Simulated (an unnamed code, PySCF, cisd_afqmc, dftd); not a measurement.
System: HO, charge 0, doublet. HO (SMILES [OH], doublet).
B3LYP-D3(BJ)/def2-TZVP minimum from the unnamed code:
```xyz
2

O      0.0000     0.0000    -0.1085
H      0.0000     0.0000     0.8682
```
Charge 0, spin multiplicity 2.

Property: enthalpy of formation at 298 K (by atomisation, with ideal-gas terms from PySCF's Hessian at B3LYP-D3(BJ)/def2-TZVP and the atoms' measured values of the G2/97 table; no spin-orbit terms), in kcal/mol. Open shells are spin-unrestricted; no spin-orbit coupling. Correlated methods leave the cores frozen. Rows without X2C or -DK are non-relativistic. AFQMC is phaseless with a CISD trial state; ± is one standard error, without the phaseless bias. Outlying blocks are dropped, and bars are widened where a walk drifts. Over all cases where full CI ran beside it in this data, AFQMC minus full CI had a median of +0.1 mEh and passed +0.4 mEh in a tenth of the cases. CBS(X,Y): correlation extrapolated as X^-3, Hartree-Fock from the larger set (Q,5: extrapolated as (X+1)exp(-9√X)). A bracket is a step between two methods taken in the basis named. The functionals are non-relativistic, so their misses hold any scalar relativity. Double hybrids freeze cores in their MP2 part. '+ core + X2C': CCSD(T) terms for core correlation (cc-pwCVTZ) and scalar relativity (cc-pVTZ-DK). Full CI freezes restricted core orbitals, also for open shells; the composite that ends in it estimates full CI at the basis-set limit. For partners of very few electrons the exact lower level stands in for a higher one.

Measured: 9.4 kcal/mol, 39.3 kJ/mol (G2/97 table in ASE (Curtiss et al.)); this is an older value, since revised downwards, so much of the highest levels' apparent error near the basis-set limit lies in the reference. The calculations lack spin-orbit terms: the oxygen atom's would raise the computed values, and that of the radical's ²Π state would lower them about as much.

| level | program | enthalpy of formation at 298 K (kcal/mol) | error against that value |
|---|---|---|---|
| PBE0-D3(BJ)/def2-TZVPD | unnamed code + dftd3 | 10.8 | 1.4 |
| PBE0-D4/def2-TZVPD | unnamed code + dftd4 | 10.9 | 1.5 |
| CAM-B3LYP-D4/def2-TZVPD | unnamed code + dftd4 | 8.3 | -1.1 |
| B2GP-PLYP/def2-TZVPD | unnamed code | 11.9 | 2.5 |
| CCSD/CBS(cc-pVTZ,cc-pVQZ) | unnamed code | 10.7 | 1.3 |
| CCSD(T)/CBS(aug-cc-pVTZ,aug-cc-pVQZ) | unnamed code | 8.7 | -0.7 |
| CCSD(T)/CBS(cc-pVQZ,cc-pV5Z) | unnamed code | 8.8 | -0.6 |
| CCSDT(Q)/aug-cc-pVDZ | unnamed code | 15.9 | 6.5 |
| AFQMC/CISD/aug-cc-pVTZ | cisd_afqmc | 11.1 ± 0.1 | 1.7 |
| FCI/aug-cc-pVDZ | unnamed code | 15.9 | 6.5 |
| CCSD(T)/CBS(cc-pVQZ,cc-pV5Z) + [CCSDTQ - CCSD(T)]/cc-pVDZ + core + X2C | unnamed code | 8.6 | -0.8 |
| CCSD(T)/CBS(cc-pVQZ,cc-pV5Z) + [CCSDT(Q) - CCSD(T)]/cc-pV5Z + [FCI - CCSDT(Q)]/cc-pVDZ + core + X2C | unnamed code | 8.7 | -0.7 |
